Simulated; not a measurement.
# LiO (doublet): PBE, BLYP, r2SCAN, B97M-V, PBE0, B3LYP, wB97M-V, B2PLYP over vertical spin and charge gaps, def2-QZVPP

How well do these functionals follow the top wave-function level for LiO (doublet) over vertical spin and charge gaps?

Method: def2-QZVPP, all electrons in the functionals, frozen cores in the correlation of double hybrids and RPA; program: unnamed code, Gaussian basis.

To be run: PBE, BLYP, r2SCAN, B97M-V, PBE0, B3LYP, wB97M-V, B2PLYP, at charge 0, doublet; charge 0, quartet; charge 1, singlet; charge 1, triplet.

2 further runs of the same task are left out: 2 set aside as unsound or not needed.

## Step 1: What is computed

The geometry is a PBE0/def2-TZVP stationary point (not a proven minimum).

2 atoms, charge 0, spin multiplicity 2.

Atoms are counted from 1 here; the program's logs count them from 0.

Bond lengths: O1–Li2 1.681 Å.

No dispersion term is added; B97M-V, wB97M-V hold VV10 nonlocal correlation. B3LYP takes the VWN-RPA correlation.

The geometry shown and the zero of energy belong to the point charge 0, doublet. The yardstick, UCCSD(T), and other wave-function levels (R restricted, U unrestricted, valence and pair active spaces) come from earlier runs.

## Step 2: PBE, charge 0, doublet

Input file in.yaml:

```yaml
crystal:
  periodic: [false, false, false]
  atoms:
    - {symbol: O, position_ang: [0.000000, 0.000000, 0.000000]}
    - {symbol: Li, position_ang: [0.000000, 0.000000, 1.681000]}
basis:
  gaussian: {orbitals: "def2-QZVPP.json"}
magnetization: {spin_polarized: true, initial_magnetization: 1}
hamiltonian: {xc: {name: PBE}}
output: {orbitals: {seedname: orbitals}}
```

Run with:

```
> dft run in.yaml --threads 1 --pin off --events-out ev --progress --plain --max-ram 2393MiB
```

Standard output (excerpt; [...] marks lines left out):

```text
Functional definition: PBE
  name "PBE"
  cite "Perdew, Burke & Ernzerhof, Phys. Rev. Lett. 77, 3865 (1996) doi:10.1103/PhysRevLett.77.3865"
  parent pbe
[...]
345 factors; their error is unknown
[...]
mean field -2248.06481805 eV, -82.6148582703 hartree, gradient 1.9e-5 eV, S^2 0.753418; 6 other end points of the search recorded, 0 dependent functions left out
reference -2248.06488932 eV, -82.6148608892 hartree; 6, 5 occupied and 86, 87 virtual orbitals, 345 factors
Total energy: -2248.06488932 eV, -82.6148608892 hartree
```

It took 3.6 s on 1 thread of Arm Neoverse V2, shared host.

From the report: ⟨S²⟩ of the determinant 0.753 (pure doublet: 0.75).

## Step 3: PBE, charge 0, quartet

in.yaml: that of step 2 with these lines changed.

```diff
@@ -7,3 +7,3 @@
   gaussian: {orbitals: "def2-QZVPP.json"}
-magnetization: {spin_polarized: true, initial_magnetization: 1}
+magnetization: {spin_polarized: true, initial_magnetization: 3}
 hamiltonian: {xc: {name: PBE}}
```

Launched as before.

Standard output (excerpt; [...] marks lines left out):

```text
Functional definition: PBE
  name "PBE"
  cite "Perdew, Burke & Ernzerhof, Phys. Rev. Lett. 77, 3865 (1996) doi:10.1103/PhysRevLett.77.3865"
  parent pbe
[...]
345 factors; their error is unknown
[...]
mean field -2243.86609035 eV, -82.4605578734 hartree, gradient 1.3e-5 eV, S^2 3.752612; 4 other end points of the search recorded, 0 dependent functions left out
reference -2243.86613599 eV, -82.4605595507 hartree; 7, 4 occupied and 85, 88 virtual orbitals, 345 factors
Total energy: -2243.86613599 eV, -82.4605595507 hartree
```

Run time: 3 s. Hardware: 1 thread of Arm Neoverse V2, shared host.

From the report: ⟨S²⟩ of the determinant 3.753 (pure quartet: 3.75).

From charge 0, doublet: +405.1 kJ/mol.

## Step 4: PBE, charge 1, singlet

in.yaml: that of step 3 with these lines changed.

```diff
@@ -7,3 +7,4 @@
   gaussian: {orbitals: "def2-QZVPP.json"}
-magnetization: {spin_polarized: true, initial_magnetization: 3}
+total_charge: 1
+magnetization: {spin_polarized: true, initial_magnetization: 0}
 hamiltonian: {xc: {name: PBE}}
```

The command is unchanged.

Standard output (excerpt; [...] marks lines left out):

```text
Functional definition: PBE
  name "PBE"
  cite "Perdew, Burke & Ernzerhof, Phys. Rev. Lett. 77, 3865 (1996) doi:10.1103/PhysRevLett.77.3865"
  parent pbe
[...]
345 factors; their error is unknown
[...]
mean field -2238.11953948 eV, -82.2493760240 hartree, gradient 1.3e-5 eV, S^2 1.002751; 11 other end points of the search recorded, 0 dependent functions left out
reference -2238.11956228 eV, -82.2493768619 hartree; 5, 5 occupied and 87, 87 virtual orbitals, 345 factors
Total energy: -2238.11956228 eV, -82.2493768619 hartree
```

It took 11 s on 1 thread of Arm Neoverse V2, shared host.

From the report: ⟨S²⟩ of the determinant 1.003 (pure singlet: 0.00). The determinant is far from a pure spin state, so its energy mixes those of several spin states (harmless only where they are near-degenerate, as at dissociation).

From charge 0, doublet: +959.6 kJ/mol.

## Step 5: PBE, charge 1, triplet

in.yaml: that of step 4 with these lines changed.

```diff
@@ -8,3 +8,3 @@
 total_charge: 1
-magnetization: {spin_polarized: true, initial_magnetization: 0}
+magnetization: {spin_polarized: true, initial_magnetization: 2}
 hamiltonian: {xc: {name: PBE}}
```

Same command.

Standard output (excerpt; [...] marks lines left out):

```text
Functional definition: PBE
  name "PBE"
  cite "Perdew, Burke & Ernzerhof, Phys. Rev. Lett. 77, 3865 (1996) doi:10.1103/PhysRevLett.77.3865"
  parent pbe
[...]
345 factors; their error is unknown
[...]
mean field -2238.82827914 eV, -82.2754217262 hartree, gradient 1.8e-5 eV, S^2 2.002762; 4 other end points of the search recorded, 0 dependent functions left out
reference -2238.82830236 eV, -82.2754225794 hartree; 6, 4 occupied and 86, 88 virtual orbitals, 345 factors
Total energy: -2238.82830236 eV, -82.2754225794 hartree
```

Wall time 3 s (1 thread of Arm Neoverse V2, shared host).

From the report: ⟨S²⟩ of the determinant 2.003 (pure triplet: 2.00).

From charge 0, doublet: +891.2 kJ/mol.

## Step 6: BLYP, charge 0, doublet

Input file in.yaml:

```yaml
crystal:
  periodic: [false, false, false]
  atoms:
    - {symbol: O, position_ang: [0.000000, 0.000000, 0.000000]}
    - {symbol: Li, position_ang: [0.000000, 0.000000, 1.681000]}
basis:
  gaussian: {orbitals: "def2-QZVPP.json"}
magnetization: {spin_polarized: true, initial_magnetization: 1}
hamiltonian: {xc: {name: BLYP}}
```

The command is unchanged.

Standard output (excerpt; [...] marks lines left out):

```text
Functional definition: BLYP
  name "BLYP"
  cite "Becke, Phys. Rev. A 38, 3098 (1988) doi:10.1103/PhysRevA.38.3098"
  cite "Lee, Yang & Parr, Phys. Rev. B 37, 785 (1988) doi:10.1103/PhysRevB.37.785"
[...]
345 factors; their error is unknown
[...]
mean field -2250.76773291 eV, -82.7141885594 hartree, gradient 2.9e-6 eV, S^2 0.753588; 7 other end points of the search recorded, 0 dependent functions left out
reference -2250.76805353 eV, -82.7142003418 hartree; 6, 5 occupied and 86, 87 virtual orbitals, 345 factors
Total energy: -2250.76805353 eV, -82.7142003418 hartree
```

Wall time 3.9 s (1 thread of Arm Neoverse V2, shared host).

From the report: ⟨S²⟩ of the determinant 0.754 (pure doublet: 0.75).

## Step 7: BLYP, charge 0, quartet

in.yaml: that of step 6 with these lines changed.

```diff
@@ -7,3 +7,3 @@
   gaussian: {orbitals: "def2-QZVPP.json"}
-magnetization: {spin_polarized: true, initial_magnetization: 1}
+magnetization: {spin_polarized: true, initial_magnetization: 3}
 hamiltonian: {xc: {name: BLYP}}
```

Same command.

Standard output (excerpt; [...] marks lines left out):

```text
Functional definition: BLYP
  name "BLYP"
  cite "Becke, Phys. Rev. A 38, 3098 (1988) doi:10.1103/PhysRevA.38.3098"
  cite "Lee, Yang & Parr, Phys. Rev. B 37, 785 (1988) doi:10.1103/PhysRevB.37.785"
[...]
345 factors; their error is unknown
[...]
mean field -2246.44026958 eV, -82.5551572152 hartree, gradient 1.1e-5 eV, S^2 3.752791; 4 other end points of the search recorded, 0 dependent functions left out
reference -2246.44052181 eV, -82.5551664846 hartree; 7, 4 occupied and 85, 88 virtual orbitals, 345 factors
Total energy: -2246.44052181 eV, -82.5551664846 hartree
```

It took 3.1 s on 1 thread of Arm Neoverse V2, shared host.

From the report: ⟨S²⟩ of the determinant 3.753 (pure quartet: 3.75).

From charge 0, doublet: +417.5 kJ/mol.

## Step 8: BLYP, charge 1, singlet

in.yaml: that of step 7 with these lines changed.

```diff
@@ -7,3 +7,4 @@
   gaussian: {orbitals: "def2-QZVPP.json"}
-magnetization: {spin_polarized: true, initial_magnetization: 3}
+total_charge: 1
+magnetization: {spin_polarized: true, initial_magnetization: 0}
 hamiltonian: {xc: {name: BLYP}}
```

Launched as before.

Standard output (excerpt; [...] marks lines left out):

```text
Functional definition: BLYP
  name "BLYP"
  cite "Becke, Phys. Rev. A 38, 3098 (1988) doi:10.1103/PhysRevA.38.3098"
  cite "Lee, Yang & Parr, Phys. Rev. B 37, 785 (1988) doi:10.1103/PhysRevB.37.785"
[...]
345 factors; their error is unknown
[...]
mean field -2240.84550015 eV, -82.3495532310 hartree, gradient 2.3e-5 eV, S^2 1.002379; 11 other end points of the search recorded, 0 dependent functions left out
reference -2240.84568132 eV, -82.3495598888 hartree; 5, 5 occupied and 87, 87 virtual orbitals, 345 factors
Total energy: -2240.84568132 eV, -82.3495598888 hartree
```

Run time: 11 s. Hardware: 1 thread of Arm Neoverse V2, shared host.

From the report: ⟨S²⟩ of the determinant 1.002 (pure singlet: 0.00). The determinant is far from a pure spin state, so its energy mixes those of several spin states (harmless only where they are near-degenerate, as at dissociation).

From charge 0, doublet: +957.4 kJ/mol.

## Step 9: BLYP, charge 1, triplet

in.yaml: that of step 8 with these lines changed.

```diff
@@ -8,3 +8,3 @@
 total_charge: 1
-magnetization: {spin_polarized: true, initial_magnetization: 0}
+magnetization: {spin_polarized: true, initial_magnetization: 2}
 hamiltonian: {xc: {name: BLYP}}
```

Launched as before.

Standard output (excerpt; [...] marks lines left out):

```text
Functional definition: BLYP
  name "BLYP"
  cite "Becke, Phys. Rev. A 38, 3098 (1988) doi:10.1103/PhysRevA.38.3098"
  cite "Lee, Yang & Parr, Phys. Rev. B 37, 785 (1988) doi:10.1103/PhysRevB.37.785"
[...]
345 factors; their error is unknown
[...]
mean field -2241.49613848 eV, -82.3734637485 hartree, gradient 1.3e-5 eV, S^2 2.002777; 4 other end points of the search recorded, 0 dependent functions left out
reference -2241.49631974 eV, -82.3734704098 hartree; 6, 4 occupied and 86, 88 virtual orbitals, 345 factors
Total energy: -2241.49631974 eV, -82.3734704098 hartree
```

It took 3 s on 1 thread of Arm Neoverse V2, shared host.

From the report: ⟨S²⟩ of the determinant 2.003 (pure triplet: 2.00).

From charge 0, doublet: +894.6 kJ/mol.

## Step 10: r2SCAN, charge 0, doublet

Input file in.yaml:

```yaml
crystal:
  periodic: [false, false, false]
  atoms:
    - {symbol: O, position_ang: [0.000000, 0.000000, 0.000000]}
    - {symbol: Li, position_ang: [0.000000, 0.000000, 1.681000]}
basis:
  gaussian: {orbitals: "def2-QZVPP.json"}
magnetization: {spin_polarized: true, initial_magnetization: 1}
hamiltonian: {xc: {name: r2SCAN}}
```

The command is unchanged.

Standard output (excerpt; [...] marks lines left out):

```text
Functional definition: r2SCAN
  name "r2SCAN"
  cite "Furness, Kaplan, Ning, Perdew & Sun, J. Phys. Chem. Lett. 11, 8208 (2020) doi:10.1021/acs.jpclett.0c02405"
  cite "Furness, Kaplan, Ning, Perdew & Sun, J. Phys. Chem. Lett. 11, 9248 (2020) doi:10.1021/acs.jpclett.0c03077"
  parent r2scan
[...]
345 factors; their error is unknown
[...]
mean field -2249.75464197 eV, -82.6769581540 hartree, gradient 1.7e-6 eV, S^2 0.755252; 1 other end points of the search recorded, 0 dependent functions left out
reference -2249.75467462 eV, -82.6769593538 hartree; 6, 5 occupied and 86, 87 virtual orbitals, 345 factors
Total energy: -2249.75467462 eV, -82.6769593538 hartree
```

Run time: 4.8 s. Hardware: 1 thread of Arm Neoverse V2, shared host.

From the report: ⟨S²⟩ of the determinant 0.755 (pure doublet: 0.75).

## Step 11: r2SCAN, charge 0, quartet

in.yaml: that of step 10 with these lines changed.

```diff
@@ -7,3 +7,3 @@
   gaussian: {orbitals: "def2-QZVPP.json"}
-magnetization: {spin_polarized: true, initial_magnetization: 1}
+magnetization: {spin_polarized: true, initial_magnetization: 3}
 hamiltonian: {xc: {name: r2SCAN}}
```

Launched as before.

Standard output (excerpt; [...] marks lines left out):

```text
Functional definition: r2SCAN
  name "r2SCAN"
  cite "Furness, Kaplan, Ning, Perdew & Sun, J. Phys. Chem. Lett. 11, 8208 (2020) doi:10.1021/acs.jpclett.0c02405"
  cite "Furness, Kaplan, Ning, Perdew & Sun, J. Phys. Chem. Lett. 11, 9248 (2020) doi:10.1021/acs.jpclett.0c03077"
  parent r2scan
[...]
345 factors; their error is unknown
[...]
mean field -2245.63368113 eV, -82.5255156363 hartree, gradient 1.9e-5 eV, S^2 3.754862; 1 other end points of the search recorded, 0 dependent functions left out
reference -2245.63371907 eV, -82.5255170304 hartree; 7, 4 occupied and 85, 88 virtual orbitals, 345 factors
Total energy: -2245.63371907 eV, -82.5255170304 hartree
```

Run time: 5 s. Hardware: 1 thread of Arm Neoverse V2, shared host.

From the report: ⟨S²⟩ of the determinant 3.755 (pure quartet: 3.75).

From charge 0, doublet: +397.6 kJ/mol.

## Step 12: r2SCAN, charge 1, singlet

in.yaml: that of step 11 with these lines changed.

```diff
@@ -7,3 +7,4 @@
   gaussian: {orbitals: "def2-QZVPP.json"}
-magnetization: {spin_polarized: true, initial_magnetization: 3}
+total_charge: 1
+magnetization: {spin_polarized: true, initial_magnetization: 0}
 hamiltonian: {xc: {name: r2SCAN}}
```

The command is unchanged.

Standard output (excerpt; [...] marks lines left out):

```text
Functional definition: r2SCAN
  name "r2SCAN"
  cite "Furness, Kaplan, Ning, Perdew & Sun, J. Phys. Chem. Lett. 11, 8208 (2020) doi:10.1021/acs.jpclett.0c02405"
  cite "Furness, Kaplan, Ning, Perdew & Sun, J. Phys. Chem. Lett. 11, 9248 (2020) doi:10.1021/acs.jpclett.0c03077"
  parent r2scan
[...]
345 factors; their error is unknown
[...]
mean field -2240.12565856 eV, -82.3230995403 hartree, gradient 5.3e-6 eV, S^2 1.005639; 8 other end points of the search recorded, 0 dependent functions left out
reference -2240.12566676 eV, -82.3230998417 hartree; 5, 5 occupied and 87, 87 virtual orbitals, 345 factors
Total energy: -2240.12566676 eV, -82.3230998417 hartree
```

Wall time 22 s (1 thread of Arm Neoverse V2, shared host).

From the report: ⟨S²⟩ of the determinant 1.006 (pure singlet: 0.00). The determinant is far from a pure spin state, so its energy mixes those of several spin states (harmless only where they are near-degenerate, as at dissociation).

From charge 0, doublet: +929.1 kJ/mol.

## Step 13: r2SCAN, charge 1, triplet

in.yaml: that of step 12 with these lines changed.

```diff
@@ -8,3 +8,3 @@
 total_charge: 1
-magnetization: {spin_polarized: true, initial_magnetization: 0}
+magnetization: {spin_polarized: true, initial_magnetization: 2}
 hamiltonian: {xc: {name: r2SCAN}}
```

The command is unchanged.

Standard output (excerpt; [...] marks lines left out):

```text
Functional definition: r2SCAN
  name "r2SCAN"
  cite "Furness, Kaplan, Ning, Perdew & Sun, J. Phys. Chem. Lett. 11, 8208 (2020) doi:10.1021/acs.jpclett.0c02405"
  cite "Furness, Kaplan, Ning, Perdew & Sun, J. Phys. Chem. Lett. 11, 9248 (2020) doi:10.1021/acs.jpclett.0c03077"
  parent r2scan
[...]
345 factors; their error is unknown
[...]
mean field -2240.75972329 eV, -82.3464009894 hartree, gradient 2.1e-5 eV, S^2 2.004931; 1 other end points of the search recorded, 0 dependent functions left out
reference -2240.75973154 eV, -82.3464012926 hartree; 6, 4 occupied and 86, 88 virtual orbitals, 345 factors
Total energy: -2240.75973154 eV, -82.3464012926 hartree
```

Wall time 4.4 s (1 thread of Arm Neoverse V2, shared host).

From the report: ⟨S²⟩ of the determinant 2.005 (pure triplet: 2.00).

From charge 0, doublet: +867.9 kJ/mol.

(Part 1 of 3 ends here.)
